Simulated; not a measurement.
We consider chalcopyrite AgGaSe2, described by r²SCAN+rVV10 (plane waves, PAW).

Run with plane-wave cutoff 560 eV, 8×8×8 k mesh, Fermi–Dirac smearing 0.01 eV, no spin polarisation, scalar-relativistic PAW data made under PBE.

The cell is scaled about its equilibrium volume:

Shape and atoms are relaxed at each volume.

```json
[
 {"V (Å³/atom)": "23.492", "P (GPa)": "2.72", "direct gap at Γ (eV)": "0.968", "c (Å)": "10.684", "a (Å)": "5.931"},
 {"V (Å³/atom)": "23.982", "P (GPa)": "1.29", "direct gap at Γ (eV)": "0.904", "c (Å)": "10.807", "a (Å)": "5.959"},
 {"V (Å³/atom)": "24.471", "P (GPa)": "0.00", "direct gap at Γ (eV)": "0.845", "c (Å)": "10.914", "a (Å)": "5.990"},
 {"V (Å³/atom)": "24.961", "P (GPa)": "-1.15", "direct gap at Γ (eV)": "0.791", "c (Å)": "11.005", "a (Å)": "6.024"},
 {"V (Å³/atom)": "25.450", "P (GPa)": "-2.17", "direct gap at Γ (eV)": "0.739", "c (Å)": "11.101", "a (Å)": "6.056"}
]
```

A straight line through the gaps at Γ against ln V gives a volume deformation potential dE_g(Γ)/d ln V of -2.9 eV: the gap at Γ widens under compression.

Measured, for comparison: band gap 1.83 eV (temperature not stated, no zero-point or thermal correction, direct or pseudo-direct at Γ; as tabulated in Ghosh et al. (2024), arXiv:2401.16805).

Note: the bulk modulus comes from volumes at which shape and atoms were relaxed.

Spin–orbit coupling is not included.
